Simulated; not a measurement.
# CH5FN2S: single points with varied inputs, part 2 of 2

Gaussian basis; the settings change from run to run.

## Step 6: wB97/6-31G*

Options: atoms shaken by 0.15 Å.

Contents of in.yaml:

```yaml
crystal:
  periodic: [false, false, false]
  atoms:
    - {symbol: N, position_ang: [-0.639328, 1.079091, 0.500402]}
    - {symbol: C, position_ang: [-0.002842, -0.231386, -0.167828]}
    - {symbol: N, position_ang: [0.017994, -1.102213, 0.832305]}
    - {symbol: F, position_ang: [-0.772513, -0.715997, -1.360272]}
    - {symbol: S, position_ang: [1.753035, 0.028829, -1.163600]}
    - {symbol: H, position_ang: [-1.410654, 1.138831, 0.576606]}
    - {symbol: H, position_ang: [-0.555784, 1.498713, -0.563104]}
    - {symbol: H, position_ang: [-0.716181, -1.300962, 1.327014]}
    - {symbol: H, position_ang: [0.545627, -1.907254, 0.453127]}
    - {symbol: H, position_ang: [1.949312, 0.313585, 0.019186]}
basis:
  gaussian: {orbitals: "6-31G*"}
hamiltonian: {xc: {name: wB97}}
output: {forces: true}
```

Launch:

```console
$ dft run in.yaml --threads 4 --pin off --events-out ev --progress --plain --max-ram 10444MiB
```

Output (excerpt; [...] marks lines left out):

```text
Functional definition: wB97
  name "wB97"
  cite "Chai & Head-Gordon, J. Chem. Phys. 128, 084106 (2008) doi:10.1063/1.2834918"
  cite "Becke, J. Chem. Phys. 107, 8554 (1997) doi:10.1063/1.475007"
[...]
  # The coefficients of nought are those of the uniform gas.
[...]
      + integral(e_c_pw_opposite_spin*poly(b97_u_opposite, 1, cos1, cos2, cos3, cos4))
1089 factors; their error is unknown
329 factors; integrals over basis functions are off by at most 1.3e-5 eV
[...]
mean field -17643.19100060 eV, -648.3753102876 hartree, gradient 1.4e-5 eV, S^2 0.000000; 0 other end points of the search recorded, 0 dependent functions left out
[...]
reference -17643.19099414 eV, -648.3753100501 hartree; 25, 25 occupied and 64, 64 virtual orbitals, 1089 factors
Total energy: -17643.19099414 eV, -648.3753100501 hartree
Atom 0 at    -0.639328     1.079091     0.500402 Å, force    27.691903    -1.486591   -10.373755 eV/Å
Atom 1 at    -0.002842    -0.231386    -0.167828 Å, force    -2.866495     3.046210    -1.833817 eV/Å
Atom 2 at     0.017994    -1.102213     0.832305 Å, force     8.352940    -2.176908    -3.712323 eV/Å
Atom 3 at    -0.772513    -0.715997    -1.360272 Å, force     0.378059     0.910964     1.757017 eV/Å
Atom 4 at     1.753035     0.028829    -1.163600 Å, force    -3.883155    -1.012054    -0.769668 eV/Å
Atom 5 at    -1.410654     1.138831     0.576606 Å, force   -25.210680     0.168023     2.833822 eV/Å
Atom 6 at    -0.555784     1.498713    -0.563104 Å, force    -0.296190     0.418286     3.691963 eV/Å
Atom 7 at    -0.716181    -1.300962     1.327014 Å, force    -5.683266    -1.115735     3.603168 eV/Å
Atom 8 at     0.545627    -1.907254     0.453127 Å, force    -0.763706    -0.128385     1.080845 eV/Å
Atom 9 at     1.949312     0.313585     0.019186 Å, force     2.280590     1.376190     3.722749 eV/Å
Dipole moment:    -0.230965    -0.223722     0.302940 e Å
```

It took 1.4 s on 4 threads of Intel Xeon 6975P-C, shared host.

Largest force 29.609 eV/Å, dipole 2.12 D.

## Step 7: MP2/x2c-TZVPPall

Set apart from the defaults: finite nuclei.

Contents of in.yaml:

```yaml
crystal:
  periodic: [false, false, false]
  atoms:
    - {symbol: N, position_ang: [-0.486714, 1.157841, 0.207541]}
    - {symbol: C, position_ang: [-0.028772, -0.085606, -0.264608]}
    - {symbol: N, position_ang: [0.097994, -1.013164, 0.785331]}
    - {symbol: F, position_ang: [-0.905200, -0.590076, -1.273176]}
    - {symbol: S, position_ang: [1.527747, 0.084411, -1.200946]}
    - {symbol: H, position_ang: [-1.354537, 1.066093, 0.722769]}
    - {symbol: H, position_ang: [-0.611279, 1.805584, -0.557594]}
    - {symbol: H, position_ang: [-0.767750, -1.113857, 1.302392]}
    - {symbol: H, position_ang: [0.390860, -1.913191, 0.432203]}
    - {symbol: H, position_ang: [2.220750, 0.550764, -0.150913]}
basis:
  gaussian: {orbitals: x2c-TZVPPall, nuclear_model: gaussian}
hamiltonian: {xc: {name: HF}}
correlation: {method: mp2}
output: {forces: true}
```

The command is unchanged.

Output (excerpt; [...] marks lines left out):

```text
Functional definition: HF
  name "HF"
  cite "Fock, Z. Phys. 61, 126 (1930) doi:10.1007/BF01340294"
  parent pbe
[...]
1436 factors; integrals over basis functions are off by at most 9.5e-4 eV
[...]
mean field -17633.13502206 eV, -648.0057598924 hartree, gradient 2.2e-6 eV, S^2 0.000000; 0 other end points of the search recorded, 0 dependent functions left out
9 core orbitals not correlated: weight in the atoms' cores, before any rotation towards them, 1.000 or more for the frozen orbitals, at most 0.000 for the correlated occupied ones
reference -17633.13502206 eV, -648.0057598924 hartree; 16, 16 occupied and 211, 211 virtual orbitals, 1436 factors
second order -27.83517276 eV of doubles, -0.00000000 eV of singles
[...]
Total energy: -17660.97019482 eV, -649.0286836241 hartree
Relativity: scalar
Atom 0 at    -0.486714     1.157841     0.207541 Å, force    -0.019114     0.176257     0.173098 eV/Å
Atom 1 at    -0.028772    -0.085606    -0.264608 Å, force     0.079608    -0.040946    -0.234550 eV/Å
Atom 2 at     0.097994    -1.013164     0.785331 Å, force     0.044611    -0.060510     0.236171 eV/Å
Atom 3 at    -0.905200    -0.590076    -1.273176 Å, force    -0.050725    -0.027169    -0.050873 eV/Å
Atom 4 at     1.527747     0.084411    -1.200946 Å, force     0.101622     0.077676     0.188846 eV/Å
Atom 5 at    -1.354537     1.066093     0.722769 Å, force     0.034610    -0.016357    -0.072281 eV/Å
Atom 6 at    -0.611279     1.805584    -0.557594 Å, force    -0.017473    -0.065967     0.020352 eV/Å
Atom 7 at    -0.767750    -1.113857     1.302392 Å, force     0.031697    -0.005035    -0.075213 eV/Å
Atom 8 at     0.390860    -1.913191     0.432203 Å, force    -0.048927     0.050631    -0.010717 eV/Å
Atom 9 at     2.220750     0.550764    -0.150913 Å, force    -0.155908    -0.088580    -0.174833 eV/Å
Dipole moment:    -0.241254     0.018394     0.313343 e Å
```

Run time: 4.5 s. Hardware: 4 threads of Intel Xeon 6975P-C, shared host; peak memory 0.7 GiB.

Largest force 0.251 eV/Å, dipole 1.90 D.

## Step 8: r2SCAN0/def2-TZVP

This run has a point charge of -1.00 e beside it, relativity set to scalar.

Edit in.yaml of step 7 so:

```diff
@@ -14,5 +14,3 @@
 basis:
-  gaussian: {orbitals: x2c-TZVPPall, nuclear_model: gaussian}
-hamiltonian: {xc: {name: HF}}
-correlation: {method: mp2}
-output: {forces: true}
+  gaussian: {orbitals: def2-TZVP, point_charges: [{charge: -1.00, position_ang: [6.438, 0.437, -0.957]}]}
+hamiltonian: {xc: {name: r2SCAN0}, pseudopotentials: {relativity: scalar}}
```

The command is unchanged.

Output (excerpt; [...] marks lines left out):

```text
Functional definition: r2SCAN0
  name "r2SCAN0"
  cite "Bursch, Neugebauer, Ehlert & Grimme, J. Chem. Phys. 156, 134105 (2022) doi:10.1063/5.0086040"
  cite "Furness, Kaplan, Ning, Perdew & Sun, J. Phys. Chem. Lett. 11, 8208 (2020) doi:10.1021/acs.jpclett.0c02405"
  cite "Furness, Kaplan, Ning, Perdew & Sun, J. Phys. Chem. Lett. 11, 9248 (2020) doi:10.1021/acs.jpclett.0c03077"
  parent r2scan
[...]
1137 factors; their error is unknown
[...]
mean field -17679.39318795 eV, -649.7057161342 hartree, gradient 4.3e-5 eV, S^2 0.000000; 0 other end points of the search recorded, 0 dependent functions left out
reference -17679.39319557 eV, -649.7057164141 hartree; 25, 25 occupied and 166, 166 virtual orbitals, 1137 factors
Total energy: -17679.39319557 eV, -649.7057164141 hartree
Relativity: scalar
```

Wall time 1.7 s (4 threads of Intel Xeon 6975P-C, shared host).

## Step 9: RPA/6-31G

Set apart from the defaults: a grid of angular degree 23, finite nuclei.

Edit in.yaml of step 8 so:

```diff
@@ -14,3 +14,4 @@
 basis:
-  gaussian: {orbitals: def2-TZVP, point_charges: [{charge: -1.00, position_ang: [6.438, 0.437, -0.957]}]}
-hamiltonian: {xc: {name: r2SCAN0}, pseudopotentials: {relativity: scalar}}
+  gaussian: {orbitals: 6-31G, final_grid: {core_spheres: 8, valence_spheres: 7, degree: 23}, nuclear_model: gaussian}
+hamiltonian: {xc: {name: r2SCAN}}
+correlation: {method: rpa}
```

Launched as before.

Output (excerpt; [...] marks lines left out):

```text
Functional definition: r2SCAN
  name "r2SCAN"
  cite "Furness, Kaplan, Ning, Perdew & Sun, J. Phys. Chem. Lett. 11, 8208 (2020) doi:10.1021/acs.jpclett.0c02405"
  cite "Furness, Kaplan, Ning, Perdew & Sun, J. Phys. Chem. Lett. 11, 9248 (2020) doi:10.1021/acs.jpclett.0c03077"
  parent r2scan
[...]
766 factors; integrals over basis functions are off by at most 2.7e-4 eV
[...]
mean field -17643.03747947 eV, -648.3696684901 hartree, gradient 2.0e-6 eV, S^2 0.000000; 0 other end points of the search recorded, 0 dependent functions left out
9 core orbitals not correlated: weight in the atoms' cores, before any rotation towards them, 1.000 or more for the frozen orbitals, at most 0.000 for the correlated occupied ones
reference -17591.05164667 eV, -646.4592243721 hartree; 16, 16 occupied and 34, 34 virtual orbitals, 766 factors
Total energy: -17610.69479073 eV, -647.1810966016 hartree
```

Wall time 0.55 s (4 threads of Intel Xeon 6975P-C, shared host).

## Step 10: BCCD(T)/def2-SVPD

Set apart from the defaults: atoms shaken by 0.08 Å, a grid of angular degree 47, finite nuclei.

Contents of in.yaml:

```yaml
crystal:
  periodic: [false, false, false]
  atoms:
    - {symbol: N, position_ang: [-0.403128, 1.126268, 0.038055]}
    - {symbol: C, position_ang: [0.085487, -0.185666, -0.287482]}
    - {symbol: N, position_ang: [0.209717, -0.961043, 0.842070]}
    - {symbol: F, position_ang: [-1.025757, -0.617693, -1.277060]}
    - {symbol: S, position_ang: [1.415775, 0.036092, -1.262421]}
    - {symbol: H, position_ang: [-1.335953, 1.176692, 0.813146]}
    - {symbol: H, position_ang: [-0.566836, 1.763820, -0.481527]}
    - {symbol: H, position_ang: [-0.905487, -1.125286, 1.183758]}
    - {symbol: H, position_ang: [0.332598, -1.853439, 0.519981]}
    - {symbol: H, position_ang: [2.202202, 0.584434, -0.126549]}
basis:
  gaussian: {orbitals: def2-SVPD, final_grid: {core_spheres: 20, valence_spheres: 16, degree: 47}, nuclear_model: gaussian}
hamiltonian: {xc: {name: HF}}
correlation: {method: bccd_t}
```

Launched as before.

Output (excerpt; [...] marks lines left out):

```text
Functional definition: HF
  name "HF"
  cite "Fock, Z. Phys. 61, 126 (1930) doi:10.1007/BF01340294"
  parent pbe
[...]
1453 factors; integrals over basis functions are off by at most 1.1e-3 eV
[...]
mean field -17584.26542971 eV, -646.2098354987 hartree, gradient 2.5e-6 eV, S^2 0.000000; 0 other end points of the search recorded, 0 dependent functions left out
9 core orbitals not correlated: weight in the atoms' cores, before any rotation towards them, 1.000 or more for the frozen orbitals, at most 0.000 for the correlated occupied ones
reference -17584.26542971 eV, -646.2098354987 hartree; 16, 16 occupied and 125, 125 virtual orbitals, 1453 factors
second order -23.37088003 eV of doubles, -0.00000000 eV of singles
cycle   1  -23.62294874 eV  change   -2.5e-1 eV  update   1.2e-1
[...]
cycle  11  -24.35269353 eV  change    2.0e-5 eV  update   1.0e-5
perturbative correction -0.92795934 eV, -0.0341018768 hartree
Total energy: -17609.54608259 eV, -647.1388823560 hartree
```

Run time: 9.5 s. Hardware: 4 threads of Intel Xeon 6975P-C, shared host; peak memory 1.9 GiB.

## Step 11: All runs side by side

| level | charge | multiplicity | geometry | functions | energy (eV) | time |
| --- | --- | --- | --- | --- | --- | --- |
| HSE06/def2-mTZVP | 1 | 2 | relaxed | 113 | -17632.387 | 2.1 s |
| wB97/cc-pVDZ | 0 | 3 | shaken | 99 | -17638.128 | 9 s |
| CAM-B3LYP/cc-pVTZ-DK | 0 | 3 | relaxed | 224 | -17680.680 | 7.5 s |
| B97M-V/aug-cc-pVTZ | 0 | 1 | scaled | 349 | -17640.287 | 10 s |
| wB97/6-31G* | 0 | 1 | shaken | 89 | -17643.191 | 1.4 s |
| MP2/x2c-TZVPPall | 0 | 1 | relaxed | 236 | -17660.970 | 4.5 s |
| r2SCAN0/def2-TZVP | 0 | 1 | relaxed, point charge | 191 | -17679.393 | 1.7 s |
| RPA/6-31G | 0 | 1 | relaxed | 59 | -17610.695 | 0.55 s |
| BCCD(T)/def2-SVPD | 0 | 1 | shaken | 150 | -17609.546 | 9.5 s |

## Step 12: Summary of results

This closing draws on all 2 parts.

| quantity | value |
| --- | --- |
| runs | 9 |
| quickest | RPA/6-31G, 0.55 s |
| slowest | B97M-V/aug-cc-pVTZ, 10 s |
| spread of total energies, same state and geometry | 50.3 eV |

In words: Run time spans a factor of 18, from RPA/6-31G to B97M-V/aug-cc-pVTZ. The jobs differ in tasks and options as well as level. The totals spread over 50 eV; they can't be compared across methods or bases. Some of these runs are scalar-relativistic and others not, which shifts the totals of all-electron atoms past neon by several eV an atom and more; core potentials, where a basis has them, take the core out of the total altogether. At the PBE0-D4/def2-TZVP geometry and in the same state, the sound runs without point charges leave forces up to 0.25 eV/Å (MP2/x2c-TZVPPall), against 29.6 eV/Å where the atoms were moved.
